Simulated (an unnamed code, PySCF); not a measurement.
# Lattice constant a of zinc-blende InP: levels of theory against measurement

Reference value: 5.858 Å (measured, static lattice: zero-point anharmonic expansion removed; as tabulated in Mejia-Rodriguez and Trickey (2018), arXiv:1807.09216).

Question: Which of these levels comes closest to the reference?
(A) r²SCAN-D4 (unnamed code)
(B) r²SCAN0 (unnamed code)
(C) Hartree–Fock (unnamed code)
(D) CCSD(T) (PySCF)

Answer: B, r²SCAN0 (unnamed code)

```csv
level (code),value (Å),error (%)
r²SCAN-D4 (unnamed code),5.888,+0.51
r²SCAN0 (unnamed code),5.873,+0.26
Hartree–Fock (unnamed code),5.979,+2.07
CCSD(T) (PySCF),5.991 ± 0.02,+2.27
```

Of the ranked levels r²SCAN0 (+0.26 %) comes nearest. Farthest off are CCSD(T) (+2.27 %) and Hartree–Fock (+2.07 %), which the bar on CCSD(T) doesn't separate. This CCSD(T) run leaves the In 4d shell out of the correlation and uses pseudopotentials; the errors of both come on top of its bar, so its miss isn't that of CCSD(T) with the 4d shell correlated. Within 1 %: r²SCAN-D4, r²SCAN0. All 4 levels lie above the reference.

A ± on a computed value is a rough bar: the spread of its extrapolation, a floor set from checks against published values, or a statistical error. Cutoffs and k meshes differ between the levels. The unnamed code's density-functional and Hartree–Fock values are scalar-relativistic unless marked +SOC, with PAW data made under PBE.

Differences are worked out from the printed values.
